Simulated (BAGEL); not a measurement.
# HF/6-31G(d) (density fitting with cc-pvqz-jkfit, spherical functions) run of CCl3F (trichlorofluoromethane)

Aim: the vertical singlet–triplet gap of CCl3F (trichlorofluoromethane) at HF/6-31G* (density fitting with cc-pvqz-jkfit, spherical functions), from 2 runs. 

Program for the calculation: BAGEL 1.2.2.

1 further run of the same task is left out (set aside as unsound or not needed).

**What was measured.**

From NIST CCCBDB, for the gas: dipole moment 0.45 D.

The runs below are set against these values where they give the same quantity.

## 1. Starting point

CCl3F has 5 atoms, charge 0, and is taken as a singlet. As SMILES, `FC(Cl)(Cl)Cl`. The shape is that of a PBE0-D4/def2-TZVP optimisation.

Bond lengths: F1–C2 1.333 Å, C2–Cl3 1.760 Å, C2–Cl4 1.760 Å, C2–Cl5 1.760 Å. Angles: F1–C2–Cl3 108.5°, F1–C2–Cl4 108.5°, F1–C2–Cl5 108.5°, Cl3–C2–Cl4 110.4°, Cl3–C2–Cl5 110.4°, Cl4–C2–Cl5 110.4°.

## 2. A single-point energy at HF/6-31G(d) (density fitting with cc-pvqz-jkfit, spherical functions)

input.json

```json
{ "bagel" : [

{
  "title" : "molecule",
  "basis" : "6-31gs.json",
  "df_basis" : "cc-pvqz-jkfit",
  "angstrom" : true,
  "geometry" : [
    { "atom" : "F", "xyz" : [       0.911880,      -0.820730,       0.677360 ] },
    { "atom" : "C", "xyz" : [       0.044670,      -0.040210,       0.033190 ] },
    { "atom" : "Cl", "xyz" : [      -1.384510,       0.157610,       1.040990 ] },
    { "atom" : "Cl", "xyz" : [      -0.379970,      -0.814480,      -1.489160 ] },
    { "atom" : "Cl", "xyz" : [       0.807920,       1.517810,      -0.262390 ] }
  ]
},

{
  "title" : "hf",
  "charge" : 0
},

{
  "title" : "print",
  "file" : "orbitals.molden",
  "orbitals" : true
}

]}
```

The basis set 6-31G* is read from a file made from the Basis Set Exchange's data (not shown).

Started as:

```
$ BAGEL_NUM_THREADS=1 BAGEL input.json > input.out
```

Log:

```text
* using 1 threads per process

  ===============================================================
  ===============================================================

  *** Geometry ***

  { "atom" : "F", "xyz" : [      1.723203,     -1.550955,      1.280025 ] },
  { "atom" : "C", "xyz" : [      0.084414,     -0.075986,      0.062720 ] },
  { "atom" : "Cl", "xyz" : [     -2.616345,      0.297840,      1.967186 ] },
  { "atom" : "Cl", "xyz" : [     -0.718039,     -1.539144,     -2.814105 ] },
  { "atom" : "Cl", "xyz" : [      1.526748,      2.868245,     -0.495845 ] },

  Number of auxiliary basis functions:      656

  Since a DF basis is specified, we compute 2- and 3-index integrals:
    o Being stored without compression. Storage requirement is 0.035 GB

  Number of basis functions:       82
  Number of electrons      :       66

    * METHOD: MOLECULE                             0.40

  *** RHF ***

  === Nuclear Repulsion ===
   368.4609487492

      * DIIS with orbital gradients will be used.

  === RHF iteration (6-31gs.json) ===
      0      -1515.51041090          0.01956228           0.15
      1      -1515.60430896          0.01542310           0.13
      2      -1515.70289165          0.00127643           0.13
      3      -1515.70479867          0.00037030           0.14
      4      -1515.70491292          0.00009426           0.13
      5      -1515.70492532          0.00003064           0.12
      6      -1515.70492624          0.00000639           0.13
      7      -1515.70492629          0.00000077           0.13
      8      -1515.70492629          0.00000034           0.13
      9      -1515.70492629          0.00000017           0.13
     10      -1515.70492629          0.00000005           0.12
     11      -1515.70492629          0.00000002           0.14
     12      -1515.70492629          0.00000001           0.13
    * SCF iteration converged.

    * Permanent dipole moment:
           (    0.119779,    -0.107801,     0.088950) a.u.

    * METHOD: HF                                   1.93

    * METHOD: PRINT                                0.01

  ===============================================================
```

Wall time 2.5 s (1 thread of Arm Neoverse V2, shared host); peak memory 0.15 GiB.

## 3. The triplet at the same level

input.json

```json
{ "bagel": [

{
  "title": "molecule",
  "basis": "6-31gs.json",
  "df_basis": "cc-pvqz-jkfit",
  "angstrom": true,
  "geometry": [
    { "atom": "F", "xyz": [    0.911880,   -0.820730,    0.677360 ] },
    { "atom": "C", "xyz": [    0.044670,   -0.040210,    0.033190 ] },
    { "atom": "Cl", "xyz": [   -1.384510,    0.157610,    1.040990 ] },
    { "atom": "Cl", "xyz": [   -0.379970,   -0.814480,   -1.489160 ] },
    { "atom": "Cl", "xyz": [    0.807920,    1.517810,   -0.262390 ] }
  ]
},
{ "title": "uhf", "nopen": 2 },
{ "title": "print", "file": "orbitals.molden", "orbitals": true }

]}
```

The basis set 6-31G* is read from a file made from the Basis Set Exchange's data (not shown).

Started as:

```
$ BAGEL_NUM_THREADS=1 BAGEL input.json > input.out
```

Log:

```text
* using 1 threads per process

  ===============================================================
  ===============================================================

  *** Geometry ***

  { "atom" : "F", "xyz" : [      1.723203,     -1.550955,      1.280025 ] },
  { "atom" : "C", "xyz" : [      0.084414,     -0.075986,      0.062720 ] },
  { "atom" : "Cl", "xyz" : [     -2.616345,      0.297840,      1.967186 ] },
  { "atom" : "Cl", "xyz" : [     -0.718039,     -1.539144,     -2.814105 ] },
  { "atom" : "Cl", "xyz" : [      1.526748,      2.868245,     -0.495845 ] },

  Number of auxiliary basis functions:      656

  Since a DF basis is specified, we compute 2- and 3-index integrals:
    o Being stored without compression. Storage requirement is 0.035 GB

  Number of basis functions:       82
  Number of electrons      :       66

    * METHOD: MOLECULE                             0.39

  *** Open-shell HF ***

  === Nuclear Repulsion ===
   368.4609487492

      * DIIS with orbital gradients will be used.

  === UHF iteration (6-31gs.json) ===
      0      -1515.28653026          0.03018865           0.29
      1      -1515.36785316          0.02247220           0.29
      2      -1515.40166296          0.01546310           0.28
      3      -1515.42977173          0.00098380           0.29
      4      -1515.43133205          0.00046744           0.29
      5      -1515.43176467          0.00024437           0.28
      6      -1515.43194287          0.00007479           0.27
      7      -1515.43196085          0.00001672           0.26
      8      -1515.43196184          0.00000577           0.25
      9      -1515.43196202          0.00000204           0.27
     10      -1515.43196206          0.00000156           0.26
     11      -1515.43196208          0.00000165           0.28
     12      -1515.43196207          0.00000149           0.28
     13      -1515.43196206          0.00000101           0.29
     14      -1515.43196207          0.00000066           0.28
     15      -1515.43196207          0.00000025           0.29
     16      -1515.43196207          0.00000011           0.27
     17      -1515.43196207          0.00000007           0.28
     18      -1515.43196207          0.00000005           0.27
     19      -1515.43196207          0.00000003           0.25
     20      -1515.43196207          0.00000003           0.25
     21      -1515.43196207          0.00000004           0.26
     22      -1515.43196207          0.00000002           0.26
     23      -1515.43196207          0.00000001           0.28
     24      -1515.43196207          0.00000001           0.28
     25      -1515.43196207          0.00000001           0.28
     26      -1515.43196207          0.00000001           0.28
     27      -1515.43196207          0.00000001           0.29
    * SCF iteration converged.

    * S^2 (UHF) is 2.0331

    * Permanent dipole moment:
           (    0.056746,    -0.051121,     0.042156) a.u.

    * METHOD: UHF                                  7.95

    * METHOD: PRINT                                0.01

  ===============================================================
```

Run time: 8.7 s. Hardware: 1 thread of Arm Neoverse V2, shared host; peak memory 0.15 GiB.

## 4. What came out

Level: HF/6-31G* (density fitting with cc-pvqz-jkfit, spherical functions).

| quantity | value |
| --- | --- |
| singlet: total energy | -1515.70493 Eh |
| singlet: dipole moment | 0.47 D |
| singlet: HOMO energy | -12.64 eV |
| singlet: LUMO energy | 2.94 eV |
| singlet: HOMO–LUMO gap | 15.58 eV |
| triplet: total energy | -1515.43196 Eh |
| triplet: dipole moment | 0.22 D |
| triplet: ⟨S²⟩ | 2.033 |
| vertical energy of the triplet above the singlet | 7.428 eV |

What this shows: At this shape the triplet lies 7.43 eV (171 kcal/mol) above the singlet. At HF/6-31G*: Experiment gives 0.45 D for the dipole moment (NIST CCCBDB), so the computed value is 0.02 D (4 %) too high.
